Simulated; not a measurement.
# BAs, first-principles data

BAs:
```xyz
2
Lattice="0.0000 2.3919 2.3919 2.3919 0.0000 2.3919 2.3919 2.3919 0.0000" Properties=species:S:1:pos:R:3 pbc="T T T"
As     3.5879     3.5879     3.5879
B      0.0000     0.0000     0.0000
```

Space group F-43m (No. 216), zinc blende; conventional cell a = b = c = 4.784 Å, α = β = γ = 90.00°.

Method: the unnamed program at the r²SCAN level (PAW). Structure relaxed to zero pressure with the same functional. Other levels are named where they apply.

**Cell and energy**

```
Item                  Value
---------------  ----------
Volume per atom    13.69 Å³
Density          5.20 g/cm³
```

**Electronic structure**

```
Item                                                                                                  Result
--------------------------------------------  --------------------------------------------------------------
Band gap                                                                                  1.37 eV (indirect)
Valence-band maximum                                                                                    at Γ
Conduction-band minimum                       on the Γ–X line, 79 % of the way from Γ (6 equivalent valleys)
Smallest direct gap on the standard path                                                             3.44 eV
Electron effective mass                                                0.21, 0.21, 1.1 mₑ (principal values)
Hole effective mass, band 1 of 3 at the edge        0.22 along [100], 1.7 along [110], 0.53 along [111] (mₑ)
Hole effective mass, band 2 of 3 at the edge       0.22 along [100], 0.22 along [110], 0.53 along [111] (mₑ)
Hole effective mass, band 3 of 3 at the edge      0.21 along [100], 0.11 along [110], 0.099 along [111] (mₑ)
HSE06 gap on the r²SCAN cell                                                                         1.83 eV
Gap with spin–orbit coupling                                                                         1.31 eV
```

**Mechanics**

```
Quantity                                                                                      Value
-----------------------------------------------------------  --------------------------------------
Bulk modulus (Birch–Murnaghan fit)                                                          141 GPa
Pressure derivative B′                                                                          4.1
Elastic constants (relaxed ions, GPa)                              C11 = 289, C12 = 66.6, C44 = 157
Mechanical stability                                         stable (all eigenvalues of C positive)
Hill bulk and shear moduli                                                          141 and 137 GPa
Young's modulus                                                                             311 GPa
Poisson's ratio                                                                                0.13
Debye temperature from the elastic constants                                                  701 K
Piezoelectric stress constants (proper, relaxed ions, C/m²)                  e14 = e25 = e36 = 0.19
```

**Dielectric response**

```
Property                                                                Value
--------------------------------------------------------  -------------------
Electronic dielectric constant ε∞ (DFPT)                                 9.32
Static dielectric constant ε0 (ions relaxed, cell fixed)                 9.37
Born charges (a third of the trace)                       As +0.37, B -0.37 e
Largest static χ(2) component                                         26 pm/V
```

**Phonons**

```
Item                                                                       Value
--------------------------------------------------  ----------------------------
Highest zone-centre frequency (without LO–TO term)                      697 cm⁻¹
Zone-centre stability                                     no imaginary mode at Γ
Dynamical stability on the path                     stable (no imaginary branch)
Zero-point energy                                                  81.8 meV/atom
Vibrational entropy at 300 K                             15.5 J/(K·mol of atoms)
```

**Charges**

```
Property                     Value
-------------  -------------------
Bader charges  As -0.21, B +0.21 e
```

Measured values beside these (the calculation is for a static lattice, so differences also hold thermal and zero-point effects unless the basis says static lattice):

| quantity | measured | r²SCAN | basis and source |
|---|---|---|---|
| gap (eV) | 1.82 | 1.37 (1.31 with spin–orbit coupling); HSE06 1.83 | indirect, absorption edge; room temperature; sources disagree; as given in Joon Sang Kang, Man Li, Huan Wu et al., Applied Physics Letters (2019), arXiv:1911.11281 |
| a (Å) | 4.777 | 4.784 | room temperature; as given in M J Lucero, T M Henderson, G E Scuseria, Journal of Physics Condensed Matter (2012), arXiv:1111.4515 |
| B₀ (GPa) | 142 | 141 | temperature not stated; as given in PMC11618452 (zinc blende boron arsenide), quoting Tian et al. |
| C11 (GPa) | 285 | 289 | room temperature; as given in Joon Sang Kang, Man Li, Huan Wu et al., Applied Physics Letters (2019), arXiv:1911.11281 |
| C12 (GPa) | 79.5 | 66.6 | room temperature; as given in Joon Sang Kang, Man Li, Huan Wu et al., Applied Physics Letters (2019), arXiv:1911.11281 |
| C44 (GPa) | 149 | 157 | room temperature; sources disagree; as given in Joon Sang Kang, Man Li, Huan Wu et al., Applied Physics Letters (2019), arXiv:1911.11281 |

The cell was relaxed with r²SCAN under the symmetry of its start. Signs of piezoelectric constants follow the polarity of the cell as given. Spin–orbit coupling is left out wherever it is not named.

Potentials: the later of the program's two PAW sets.
